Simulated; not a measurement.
In plane-wave PAW r²SCAN, Mo in the bcc (W type) structure (Im-3m) relaxes to a = 3.150 Å.

Electronic character: metallic (no gap). Gap from r²SCAN with spin–orbit coupling: none (metallic).

An equation-of-state fit gives a bulk modulus of 271 GPa. The relaxed-ion elastic constants in GPa are C11 = 493, C12 = 162, C44 = 106. The elastic constants imply a Debye temperature near 469 K.

Measured, for comparison: a (Å) 3.141 [static lattice; 0 K; as given in Daniel Mejia-Rodriguez, S. B. Trickey, Physical review. B. (2018), arXiv:1807.09216] against 3.150; B₀ (GPa) 265 [static lattice; 0 K; as given in Vázquez-Parga, Fernández-Martínez, Viñes, J. Chem. Theory Comput. (2023), doi:10.1021/acs.jctc.3c00612] against 271; C11 (GPa) 478 [0 K or low temperature; 0 K; as given in X. Gong, A. Dal Corso, The Journal of Chemical Physics (2024), arXiv:2406.16634] against 493. The calculation is for a static lattice.

Symmetry was held in the r²SCAN relaxation. No spin polarisation was allowed. As this level gives no gap, shear constants depend on the k-mesh and smearing (Fermi–Dirac, 0.1 eV here). Spin–orbit coupling is left out wherever it is not named.

Potentials: the later of the program's two PAW sets.
